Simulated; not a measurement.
Cu (fcc (Cu type)): measured values beside static-lattice DFT from the program (plane waves, PAW), each functional on its own relaxed cell.

Basis and source of the measured values:
- a, V: static lattice; 0 K; as given in Gábor I. Csonka, John P. Perdew, Adrienn Ruzsinszky et al., Physical Review B (2009), arXiv:0903.4037

```json
[
 {"quantity": "a (Å)", "measured": "3.595", "LDA": "3.518", "PBE": "3.628", "PBE+D3(BJ)": "?", "PBEsol": "3.563", "r²SCAN": "3.578", "r²SCAN+D4": "3.562"},
 {"quantity": "V (Å³/atom)", "measured": "11.62", "LDA": "10.88", "PBE": "11.94", "PBE+D3(BJ)": "?", "PBEsol": "11.31", "r²SCAN": "11.45", "r²SCAN+D4": "11.30"}
]
```

### Question
What belongs in the gaps?

### Answer

- a (Å), PBE+D3(BJ): 3.563
- V (Å³/atom), PBE+D3(BJ): 11.30

Errors where the measurement is reduced to the static lattice: a: LDA -2.1 %, PBE 0.9 %, PBE+D3(BJ) -0.9 %, PBEsol -0.9 %, r²SCAN -0.5 %, r²SCAN+D4 -0.9 %; V: LDA -6.3 %, PBE 2.8 %, PBE+D3(BJ) -2.7 %, PBEsol -2.6 %, r²SCAN -1.4 %, r²SCAN+D4 -2.7 %.

All cells were relaxed under the symmetry of their starts (and spin orders); stability against distortions was not tested throughout. Rows with no word on spin ran without spin polarisation.

Potentials: the earlier of the program's two PAW sets. The files were generated under PBE; for other functionals the program regenerates the frozen cores, and for LDA and PBEsol the local potential too.

The program is a plane-wave DFT code.
